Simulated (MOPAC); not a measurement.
**C2H4F2 (SMILES FCCF): MNDOD**

Aim: the adiabatic ionisation energy of C2H4F2 at MNDOD, from 2 runs. 

The calculation is run with MOPAC 23.2.5.

4 further runs of the same task are left out: 1 that didn't finish, 3 set aside as unsound or not needed.

**The experiment to reproduce.**

Active Thermochemical Tables quotes, for the gas at 298.15 K: heat of formation -107.6 kcal/mol.

The results are compared with them further down.

### Step 1. The system as given

C2H4F2: 8 atoms, total charge 0, spin state singlet. SMILES: `FCCF`. All atoms were displaced at random from a relaxed shape. The run starts from this shape.

Bond lengths: F1–C2 1.364 Å, C2–C3 1.539 Å, C3–F4 1.364 Å, C2–H5 1.063 Å, C2–H6 1.098 Å, C3–H7 1.088 Å, C3–H8 1.103 Å. Some angles: F1–C2–C3 110.0°, C2–C3–F4 111.0°, F1–C2–H5 109.0°, F1–C2–H6 107.4°, C3–C2–H5 109.2°, C3–C2–H6 108.5°, C2–C3–H7 111.7°, C2–C3–H8 110.6°, F4–C3–H7 108.4°, F4–C3–H8 106.2°.

### Step 2. A geometry optimisation at MNDOD

File mol.mop:

```
MNDOD CYCLES=300 DISP EF PRECISE BONDS GNORM=0.05 AUX(PRECISION=6) THREADS=1
C2H4F2 charge 0

F     -1.223448 1     0.775945 1     0.993694 1
C     -0.124930 1     0.754668 1     0.185010 1
C      0.225961 1    -0.696111 1    -0.188499 1
F     -0.497215 1    -1.112345 1    -1.267857 1
H     -0.336917 1     1.302156 1    -0.700999 1
H      0.711815 1     1.179531 1     0.755818 1
H      1.283634 1    -0.807589 1    -0.420075 1
H     -0.029814 1    -1.382442 1     0.635688 1
```

Command:

```bash
mopac mol.mop
```

mol.out:

```text
MOPAC v23.2.5
MNDOD CALCULATION RESULTS
[...]
 *  GNORM      - EXIT WHEN GRADIENT NORM DROPS BELOW 0.050
[...]
           Empirical Formula: C2 H4 F2  =     8 atoms
      MOLECULAR POINT GROUP   :   C2
[...]
 CYCLE:     1 TIME:   0.008 TIME LEFT:  2.00D  GRAD.:   107.516 HEAT: -104.8286
[...]
 CYCLE:    31 TIME:   0.008 TIME LEFT:  2.00D  GRAD.:     0.032 HEAT: -109.9719
[...]
     SCF FIELD WAS ACHIEVED
[...]
                              SUM =       -109.97190 KCAL/MOL = FINAL HEAT OF FORMATION
          TOTAL ENERGY            =      -1272.25882 EV
          ELECTRONIC ENERGY       =      -3024.28334 EV
          CORE-CORE REPULSION     =       1752.02451 EV
          COSMO AREA              =         92.57 SQUARE ANGSTROMS
          COSMO VOLUME            =         74.98 CUBIC ANGSTROMS
          GRADIENT NORM           =          0.03200          =       0.01131 PER ATOM
          IONIZATION POTENTIAL    =         12.541940 EV
          HOMO LUMO ENERGIES (EV) =        -12.542  2.647
          NO. OF FILLED LEVELS    =         13
          MOLECULAR WEIGHT        =         66.0504         POINT GROUP:  C2
[...]
                             CARTESIAN COORDINATES
   1    F       -1.308961398     0.799267211     0.861791149
   2    C       -0.100398383     0.743784922     0.266390616
   3    C        0.264432320    -0.700100067    -0.246786487
   4    F       -0.601741218    -1.163092163    -1.170680455
   5    H       -0.064283410     1.469954127    -0.587374544
   6    H        0.694541318     1.054733547     0.994462566
   7    H        1.295849995    -0.652558724    -0.685651730
   8    H        0.310194874    -1.410064948     0.620044102
           Empirical Formula: C2 H4 F2  =     8 atoms
      MOLECULAR POINT GROUP   :   C2
[...]
              NET ATOMIC CHARGES AND DIPOLE CONTRIBUTIONS
  ATOM NO.   TYPE          CHARGE      No. of ELECS.   s-Pop       p-Pop
    1          F          -0.229817        7.2298     1.88728     5.34254
    2          C           0.193634        3.8064     1.21711     2.58926
    3          C           0.193628        3.8064     1.21710     2.58927
    4          F          -0.229815        7.2298     1.88728     5.34254
    5          H           0.022006        0.9780     0.97799
    6          H           0.014182        0.9858     0.98582
    7          H           0.014189        0.9858     0.98581
    8          H           0.021992        0.9780     0.97801
 DIPOLE           X         Y         Z       TOTAL
 POINT-CHG.     2.423     0.476     0.384     2.499
 HYBRID         0.321     0.063     0.051     0.331
 SUM            2.744     0.539     0.434     2.830
[...]
 * JOB ENDED NORMALLY *
[...]
```

Wall time 0.06 s (1 thread of Arm Neoverse V1, shared host).

Step by step:

| step | energy from the first frame kept (eV) | largest force (eV/Å) |
| --- | --- | --- |
| 0 | 0.0000 | 2.6589 |
| 2 | -0.0742 | 2.2181 |
| 4 | -0.1808 | 0.9053 |
| 6 | -0.1949 | 0.3556 |
| 8 | -0.1982 | 0.1722 |
| 10 | -0.2000 | 0.0514 |
| 12 | -0.2009 | 0.0943 |
| 14 | -0.2019 | 0.0609 |
| 16 | -0.2049 | 0.1240 |
| 18 | -0.2120 | 0.1422 |
| 20 | -0.2174 | 0.3679 |
| 22 | -0.2220 | 0.0823 |
| 24 | -0.2230 | 0.0208 |
| 26 | -0.2230 | 0.0052 |
| 28 | -0.2230 | 0.0028 |
| 30 | -0.2230 | 0.0006 |

After the run. Bond lengths: F1–C2 1.348 Å, C2–C3 1.575 Å, C3–F4 1.348 Å, C2–H5 1.121 Å, C2–H6 1.122 Å, C3–H7 1.122 Å, C3–H8 1.121 Å. Some angles: F1–C2–C3 112.9°, C2–C3–F4 112.9°, F1–C2–H5 109.8°, F1–C2–H6 109.7°, C3–C2–H5 109.8°, C3–C2–H6 107.5°, C2–C3–H7 107.5°, C2–C3–H8 109.8°, F4–C3–H7 109.7°, F4–C3–H8 109.8°.

### Step 3. The doublet cation: a structure relaxation at MNDOD

File c2h4f2.mop:

```
MNDOD GNORM=0.05 CYCLES=300 CHARGE=1 DISP UHF AUX(PRECISION=9) THREADS=1
job C2H4F2

F -1.308961 1 0.799267 1 0.861791 1
C -0.100398 1 0.743785 1 0.266391 1
C 0.264432 1 -0.700100 1 -0.246786 1
F -0.601741 1 -1.163092 1 -1.170680 1
H -0.064283 1 1.469954 1 -0.587375 1
H 0.694541 1 1.054734 1 0.994463 1
H 1.295850 1 -0.652559 1 -0.685652 1
H 0.310195 1 -1.410065 1 0.620044 1
```

Command:

```bash
mopac c2h4f2.mop
```

c2h4f2.out, cut to the lines that bear on the results:

```text
MOPAC v23.2.5
MNDOD CALCULATION RESULTS
[...]
 *  GNORM      - EXIT WHEN GRADIENT NORM DROPS BELOW 0.050
[...]
           Empirical Formula: C2 H4 F2  =     8 atoms
      MOLECULAR POINT GROUP   :   C2
[...]
 CYCLE:     1 TIME:   0.000 TIME LEFT:  2.00D  GRAD.:   199.237 HEAT:  172.3501
[...]
 CYCLE:    60 TIME:   0.000 TIME LEFT:  2.00D  GRAD.:     0.057 HEAT:  149.6036
[...]
     SCF FIELD WAS ACHIEVED
[...]
                              SUM =        149.60358 KCAL/MOL = FINAL HEAT OF FORMATION
          TOTAL ENERGY            =      -1261.00279 EV
          ELECTRONIC ENERGY       =      -2921.17822 EV
          CORE-CORE REPULSION     =       1660.17544 EV
          COSMO AREA              =         99.07 SQUARE ANGSTROMS
          COSMO VOLUME            =         82.49 CUBIC ANGSTROMS
          GRADIENT NORM           =          0.05685          =       0.02010 PER ATOM
          IONIZATION POTENTIAL    =         16.235618 EV
          ALPHA SOMO LUMO (EV)    =        -16.236 -8.282
          BETA  SOMO LUMO (EV)    =        -19.873 -8.076
          NO. OF ALPHA ELECTRONS  =         13
          NO. OF BETA  ELECTRONS  =         12
          MOLECULAR WEIGHT        =         66.0504         POINT GROUP:  C2
[...]
                             CARTESIAN COORDINATES
[...]
              NET ATOMIC CHARGES AND DIPOLE CONTRIBUTIONS
  ATOM NO.   TYPE          CHARGE      No. of ELECS.   s-Pop       p-Pop
    1          F          -0.069341        7.0693     1.86958     5.19976
    2          C           0.326630        3.6734     1.29258     2.38079
    3          C           0.326563        3.6734     1.29257     2.38086
    4          F          -0.069361        7.0694     1.86957     5.19979
    5          H           0.123543        0.8765     0.87646
    6          H           0.119218        0.8808     0.88078
    7          H           0.119200        0.8808     0.88080
    8          H           0.123548        0.8765     0.87645
 DIPOLE           X         Y         Z       TOTAL
 POINT-CHG.     4.594     0.901     0.726     4.738
 HYBRID         0.144     0.028     0.023     0.149
 SUM            4.739     0.929     0.749     4.887
[...]
                    (S**2)  =    0.752853
[...]
 * JOB ENDED NORMALLY *
[...]
```

Wall time 0.12 s (1 thread of Arm Neoverse V1, shared host).

Steps, from the record of the run:

| step | energy from the first frame kept (eV) | largest force (eV/Å) |
| --- | --- | --- |
| 0 | 0.0000 | 5.5682 |
| 3 | -0.8406 | 2.2872 |
| 6 | -0.9353 | 0.7103 |
| 9 | -0.9649 | 0.7269 |
| 12 | -0.9806 | 0.2718 |
| 15 | -0.9843 | 0.0823 |
| 18 | -0.9860 | 0.0392 |
| 21 | -0.9862 | 0.0068 |
| 24 | -0.9862 | 0.0065 |
| 27 | -0.9862 | 0.0029 |
| 30 | -0.9862 | 0.0039 |
| 33 | -0.9863 | 0.0125 |
| 36 | -0.9864 | 0.0054 |
| 39 | -0.9864 | 0.0018 |
| 42 | -0.9864 | 0.0026 |
| 45 | -0.9864 | 0.0030 |
| 48 | -0.9861 | 0.1706 |
| 51 | -0.9862 | 0.0924 |
| 54 | -0.9864 | 0.0040 |
| 57 | -0.9864 | 0.0037 |
| 59 | -0.9864 | 0.0013 |

After the run. Bond lengths: F1–C2 1.289 Å, C3–F4 1.289 Å, C2–H5 1.103 Å, C2–H6 1.103 Å, C3–H7 1.103 Å, C3–H8 1.103 Å. Angles: F1–C2–H5 117.6°, F1–C2–H6 117.6°, F4–C3–H7 117.6°, F4–C3–H8 117.6°, H5–C2–H6 120.8°, H7–C3–H8 120.8°. A long bond or contact: C2–C3 2.302 Å.

### Step 4. What came out

Level: MNDOD.

| quantity | value |
| --- | --- |
| run 1, MNDOD: total energy at the end | -46.75465 Eh |
| run 1, MNDOD: dipole moment | 2.83 D |
| run 1, MNDOD: HOMO energy | -12.54 eV |
| run 1, MNDOD: LUMO energy | 2.65 eV |
| run 1, MNDOD: HOMO–LUMO gap | 15.19 eV |
| run 1, MNDOD: heat of formation | -110.0 kcal/mol |
| doublet cation: total energy at the end | -46.34100 Eh |
| doublet cation: HOMO energy (over α and β) | -16.24 eV |
| doublet cation: LUMO energy (over α and β) | -8.28 eV |
| doublet cation: heat of formation | 149.6 kcal/mol |
| doublet cation: ⟨S²⟩ | 0.753 |
| adiabatic ionisation energy (to the doublet cation, no zero-point term) | 11.256 eV |

**Reading.** The adiabatic ionisation energy (to the doublet cation, no zero-point term) is 11.26 eV (260 kcal/mol). The second species lost a bond as it relaxed, so this leads to another structure. The optimisation (run 1, MNDOD) took 30 steps and changed the energy by -0.223 eV. The measured heat of formation at 298 K is -107.6 kcal/mol (Active Thermochemical Tables); the method is off by -2.3 kcal/mol. The optimisation (doublet cation) took 59 steps and changed the energy by -0.986 eV. Bonds broke or formed on the way.
